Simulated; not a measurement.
# NH4+ (singlet): correlated methods under varied settings at distance N1–H4 = 2.296 Å

What do other methods and options give for NH4+ (singlet) at this geometry, and how long do they take?

Computed with an electronic-structure code, Gaussian basis. Level: the settings change from run to run.

18 further runs of the same task are left out: 15 that didn't finish, 3 set aside as unsound or not needed.

### Step 1. The system

The geometry derives from a PBE0/def2-TZVP stationary point (not a proven minimum). One bond is set to the value named and the two fragments are kept rigid.

5 atoms, charge 1, spin multiplicity 1.

Atoms are counted from 1 here; the program's logs count them from 0.

Bond lengths: N1–H2 1.024 Å, N1–H3 1.024 Å, N1–H5 1.024 Å. Angles: H2–N1–H3 109.5°, H2–N1–H5 109.5°, H3–N1–H5 109.5°.

As a file:

| atom | x (Å) | y (Å) | z (Å) |
| --- | --- | --- | --- |
| N1 | 0.0409 | -0.0410 | 0.0413 |
| H2 | 0.6313 | 0.5513 | 0.6315 |
| H3 | -0.5520 | -0.6292 | 0.6330 |
| H4 | -1.2803 | 1.2816 | -1.2917 |
| H5 | 0.6325 | -0.6346 | -0.5464 |

### Step 2. MP2 on RHF/6-31G

Input file in.yaml:

```yaml
crystal:
  periodic: [false, false, false]
  atoms:
    - {symbol: N, position_ang: [0.040913, -0.040956, 0.041280]}
    - {symbol: H, position_ang: [0.631256, 0.551346, 0.631494]}
    - {symbol: H, position_ang: [-0.552008, -0.629202, 0.632964]}
    - {symbol: H, position_ang: [-1.280262, 1.281599, -1.291748]}
    - {symbol: H, position_ang: [0.632474, -0.634609, -0.546351]}
basis:
  gaussian: {orbitals: 6-31G}
total_charge: 1
magnetization: {spin_polarized: false}
correlation: {method: mp2, electrons: all}
scf: {lower_state_search: light}
output: {forces: true}
```

Started as:

```sh
dft run in.yaml --threads 1 --pin off --events-out ev --progress --plain --max-ram 2393MiB
```

Standard output:

```text
Functional definition: HF
  name "HF"
  cite "Fock, Z. Phys. 61, 126 (1930) doi:10.1007/BF01340294"
  parent pbe
  exchange = exact_x
  correlation = 0
260 factors; integrals over basis functions are off by at most 2.6e-4 eV
mean field evaluation 1: about -1524.5699 eV, gradient 5.6e1 eV
mean field evaluation 2: about -1524.5673 eV, gradient 5.5e1 eV
mean field evaluation 4: about -1531.6942 eV, gradient 3.5e0 eV
mean field evaluation 8: about -1531.7461 eV, gradient 2.3e-4 eV
mean field -1531.74607320 eV, -56.2906299355 hartree, gradient 6.9e-6 eV, S^2 0.000000; 0 other end points of the search recorded, 0 dependent functions left out; unrestricted orbitals would lower it
mean field evaluation 16: about -1533.0692 eV, gradient 2.8e0 eV
unrestricted determinant -1533.15930020 eV, -56.3425650696 hartree, S^2 0.8585
reference -1531.74607320 eV, -56.2906299355 hartree; 5, 5 occupied and 12, 12 virtual orbitals, 260 factors
second order -4.06741594 eV of doubles, -0.00000000 eV of singles
the calculation of the forces begins
Total energy: -1535.81348914 eV, -56.4401047142 hartree
Atom 0 at     0.040913    -0.040956     0.041280 Å, force    -0.399950     0.400374    -0.403545 eV/Å
Atom 1 at     0.631256     0.551346     0.631494 Å, force    -0.206202     0.877369    -0.211127 eV/Å
Atom 2 at    -0.552008    -0.629202     0.632964 Å, force    -0.877157     0.207953    -0.210292 eV/Å
Atom 3 at    -1.280262     1.281599    -1.291748 Å, force     1.688821    -1.690585     1.703973 eV/Å
Atom 4 at     0.632474    -0.634609    -0.546351 Å, force    -0.205512     0.204888    -0.879009 eV/Å
Dipole moment:    -0.205770     0.205985    -0.207616 e Å
```

Run time: 0.12 s. Hardware: 1 thread of Arm Neoverse V2, shared host.

### Step 3. NEVPT4(SD)(2,4)/def2-mTZVP

in.yaml, as its differences from that of step 2:

```diff
@@ -9,7 +9,5 @@
 basis:
-  gaussian: {orbitals: 6-31G}
+  gaussian: {orbitals: def2-mTZVP}
 total_charge: 1
-magnetization: {spin_polarized: false}
-correlation: {method: mp2, electrons: all}
+correlation: {method: fic_nevpt4_sd, electrons: all, active_space: {window: {electrons: 2, orbitals: 4}, states: [{multiplicity: 1, weights: [1, 1, 1]}, {multiplicity: 3, weights: [1]}], root: 1}}
 scf: {lower_state_search: light}
-output: {forces: true}
```

The command is unchanged.

Standard output:

```text
Functional definition: HF
  name "HF"
  cite "Fock, Z. Phys. 61, 126 (1930) doi:10.1007/BF01340294"
  parent pbe
  exchange = exact_x
  correlation = 0
518 factors; integrals over basis functions are off by at most 1.8e-7 eV
mean field evaluation 1: about -1524.5521 eV, gradient 6.3e1 eV
mean field evaluation 2: about -1524.5518 eV, gradient 6.3e1 eV
mean field evaluation 4: about -1532.6586 eV, gradient 5.1e0 eV
mean field evaluation 8: about -1532.7563 eV, gradient 4.3e-2 eV
mean field -1532.75632662 eV, -56.3277560637 hartree, gradient 2.6e-6 eV, S^2 0.000000; 0 other end points of the search recorded, 0 dependent functions left out; unrestricted orbitals would lower it
reference -1532.75632662 eV, -56.3277560637 hartree; 5, 5 occupied and 26, 26 virtual orbitals, 518 factors
state -1534.65337961 eV, -56.3974714751 hartree
state -1529.35090361 eV, -56.2026090765 hartree
state -1522.81694074 eV, -55.9624903699 hartree
state -1534.65337961 eV, -56.3974714751 hartree; corrected -1539.75445990 eV, -56.5849327183 hartree
state -1529.35090361 eV, -56.2026090765 hartree; corrected -1535.22522369 eV, -56.4184863575 hartree
state -1522.81694074 eV, -55.9624903699 hartree; corrected -1528.45778393 eV, -56.1697875335 hartree
state -1533.59886406 eV, -56.3587187437 hartree
state -1533.59886406 eV, -56.3587187437 hartree; corrected -1538.54190724 eV, -56.5403722299 hartree
Total energy: -1535.22522369 eV, -56.4184863575 hartree
```

Run time: 0.48 s. Hardware: 1 thread of Arm Neoverse V2, shared host.

From the report: 16 determinants; active occupations (of the averaged states) 1.23, 0.51, 0.25, 0.01.

### Step 4. CISDT/6-31G

Input file in.yaml:

```yaml
crystal:
  periodic: [false, false, false]
  atoms:
    - {symbol: N, position_ang: [0.040913, -0.040956, 0.041280]}
    - {symbol: H, position_ang: [0.631256, 0.551346, 0.631494]}
    - {symbol: H, position_ang: [-0.552008, -0.629202, 0.632964]}
    - {symbol: H, position_ang: [-1.280262, 1.281599, -1.291748]}
    - {symbol: H, position_ang: [0.632474, -0.634609, -0.546351]}
basis:
  gaussian: {orbitals: 6-31G}
total_charge: 1
correlation: {active_space: {ras: {orbitals: [5, 0, 12], electrons: 10, max_holes: 3, max_particles: 3}, fixed_orbitals: true}}
```

Launched as before.

Standard output:

```text
Functional definition: HF
  name "HF"
  cite "Fock, Z. Phys. 61, 126 (1930) doi:10.1007/BF01340294"
  parent pbe
  exchange = exact_x
  correlation = 0
260 factors; integrals over basis functions are off by at most 2.6e-4 eV
mean field evaluation 1: about -1524.5699 eV, gradient 5.6e1 eV
mean field evaluation 2: about -1524.5673 eV, gradient 5.5e1 eV
mean field evaluation 4: about -1531.6942 eV, gradient 3.5e0 eV
mean field evaluation 8: about -1531.7461 eV, gradient 2.3e-4 eV
mean field -1531.74607320 eV, -56.2906299355 hartree, gradient 6.9e-6 eV, S^2 0.000000; 0 other end points of the search recorded, 0 dependent functions left out
reference -1531.74607320 eV, -56.2906299355 hartree; 5, 5 occupied and 12, 12 virtual orbitals, 260 factors
state -1536.31424274 eV, -56.4585070697 hartree
Total energy: -1536.31424274 eV, -56.4585070697 hartree
```

It took 0.45 s on 1 thread of Arm Neoverse V2, shared host.

From the report: 44,953 determinants.

### Step 5. CASCI(4,7)/6-31G

in.yaml, as its differences from that of step 4:

```diff
@@ -9,4 +9,6 @@
 basis:
-  gaussian: {orbitals: 6-31G}
+  gaussian: {orbitals: 6-31G, fitting: {mean_field: def2-universal-jkfit}}
 total_charge: 1
-correlation: {active_space: {ras: {orbitals: [5, 0, 12], electrons: 10, max_holes: 3, max_particles: 3}, fixed_orbitals: true}}
+correlation: {active_space: {window: {electrons: 4, orbitals: 7}, fixed_orbitals: true}}
+accuracy: high
+output: {forces: true}
```

Launched as before.

Standard output:

```text
Functional definition: HF
  name "HF"
  cite "Fock, Z. Phys. 61, 126 (1930) doi:10.1007/BF01340294"
  parent pbe
  exchange = exact_x
  correlation = 0
149 factors; integrals over basis functions are off by at most 1.7e-1 eV
mean field evaluation 1: about -1524.5617 eV, gradient 5.6e1 eV
mean field evaluation 2: about -1525.8198 eV, gradient 4.9e1 eV
mean field evaluation 4: about -1531.7426 eV, gradient 8.8e-1 eV
mean field evaluation 8: about -1531.7462 eV, gradient 3.5e-9 eV
mean field -1531.74617281 eV, -56.2906335958 hartree, gradient 3.5e-9 eV, S^2 0.000000; 0 other end points of the search recorded, 0 dependent functions left out
reference -1531.74617281 eV, -56.2906335958 hartree; 5, 5 occupied and 12, 12 virtual orbitals, 149 factors
state -1533.28489791 eV, -56.3471807005 hartree
the calculation of the forces begins
WARN: the results are in doubt because the space or a class takes a part of the degenerate orbitals at -24.9982 eV
Total energy: -1533.28489791 eV, -56.3471807005 hartree
Atom 0 at     0.040913    -0.040956     0.041280 Å, force     1.589981    -0.823596     0.830911 eV/Å
Atom 1 at     0.631256     0.551346     0.631494 Å, force    -0.822976     0.693240    -0.843117 eV/Å
Atom 2 at    -0.552008    -0.629202     0.632964 Å, force    -1.123174     0.525449    -0.530229 eV/Å
Atom 3 at    -1.280262     1.281599    -1.291748 Å, force     1.179292    -1.232582     1.242289 eV/Å
Atom 4 at     0.632474    -0.634609    -0.546351 Å, force    -0.823124     0.837489    -0.699854 eV/Å
Dipole moment:     0.078892    -0.053334     0.053783 e Å
In doubt: the space or a class takes a part of the degenerate orbitals at -24.9982 eV
```

Run time: 0.09 s. Hardware: 1 thread of Arm Neoverse V2, shared host.

From the report: 261 determinants; active occupations 1.99, 1.74, 0.26, 0.01, 0.00, 0.00, 0.00. Mind the lines of doubt at the end of the log.

### Step 6. CCSDT(Q) on RHF/6-31G

in.yaml, as its differences from that of step 5:

```diff
@@ -9,6 +9,6 @@
 basis:
-  gaussian: {orbitals: 6-31G, fitting: {mean_field: def2-universal-jkfit}}
+  gaussian: {orbitals: 6-31G}
 total_charge: 1
-correlation: {active_space: {window: {electrons: 4, orbitals: 7}, fixed_orbitals: true}}
-accuracy: high
-output: {forces: true}
+magnetization: {spin_polarized: false}
+correlation: {method: ccsdt_q, electrons: outside_noble_gas}
+scf: {lower_state_search: off}
```

Launched as before.

Standard output:

```text
Functional definition: HF
  name "HF"
  cite "Fock, Z. Phys. 61, 126 (1930) doi:10.1007/BF01340294"
  parent pbe
  exchange = exact_x
  correlation = 0
these checks for a lower state are left out or cut short: stability, starts, cluster_reference, orbital_swaps, neighbouring_geometries, increment
398 factors; integrals over basis functions are off by at most 6.0e-8 eV
mean field evaluation 1: about -1524.5699 eV, gradient 5.6e1 eV
mean field evaluation 2: about -1524.5672 eV, gradient 5.5e1 eV
mean field evaluation 4: about -1531.6942 eV, gradient 3.5e0 eV
mean field evaluation 8: about -1531.7460 eV, gradient 2.3e-4 eV
mean field -1531.74601342 eV, -56.2906277384 hartree, gradient 6.9e-6 eV, S^2 0.000000; 0 other end points of the search recorded, 0 dependent functions left out
1 core orbitals not correlated: weight in the atoms' cores, before any rotation towards them, 1.000 or more for the frozen orbitals, at most 0.000 for the correlated occupied ones
reference -1531.74601342 eV, -56.2906277384 hartree; 4, 4 occupied and 12, 12 virtual orbitals, 398 factors
second order -4.03594824 eV of doubles, -0.00000000 eV of singles
cycle   1  -4.10571252 eV  change   -9.8e-2 eV  update   1.4e-1
cycle   2  -4.46221857 eV  change   -3.6e-1 eV  update   8.5e-2
cycle   3  -5.03009659 eV  change   -5.7e-1 eV  update   6.7e-2
cycle   4  -4.93664398 eV  change    9.3e-2 eV  update   1.8e-2
cycle   5  -4.94612889 eV  change   -9.5e-3 eV  update   7.6e-3
cycle   6  -4.94703804 eV  change   -9.1e-4 eV  update   2.5e-3
cycle   7  -4.94555485 eV  change    1.5e-3 eV  update   4.5e-4
cycle   8  -4.94525254 eV  change    3.0e-4 eV  update   1.9e-4
cycle   9  -4.94510360 eV  change    1.5e-4 eV  update   7.5e-5
cycle  10  -4.94505706 eV  change    4.7e-5 eV  update   2.9e-5
cycle  11  -4.94506965 eV  change   -1.3e-5 eV  update   6.8e-6
cycle  12  -4.94507228 eV  change   -2.6e-6 eV  update   2.4e-6
cycle  13  -4.94507171 eV  change    5.7e-7 eV  update   8.5e-7
cycle  14  -4.94507192 eV  change   -2.0e-7 eV  update   2.3e-7
perturbative correction -0.01897570 eV, -0.0006973440 hartree
WARN: these amplitudes may be one of several solutions (largest doubles amplitude 0.40, level shift 0.19 eV)
Total energy: -1536.71006104 eV, -56.4730531236 hartree
Checks for a lower state left out: stability, starts, cluster_reference, orbital_swaps, neighbouring_geometries, increment
```

Run time: 0.36 s. Hardware: 1 thread of Arm Neoverse V2, shared host.

From the report: correlation -4.9640 eV; T1 0.074; largest double amplitude 0.40. The report flags that the cluster equations may have other roots.

(Continued in part 2 of 2.)
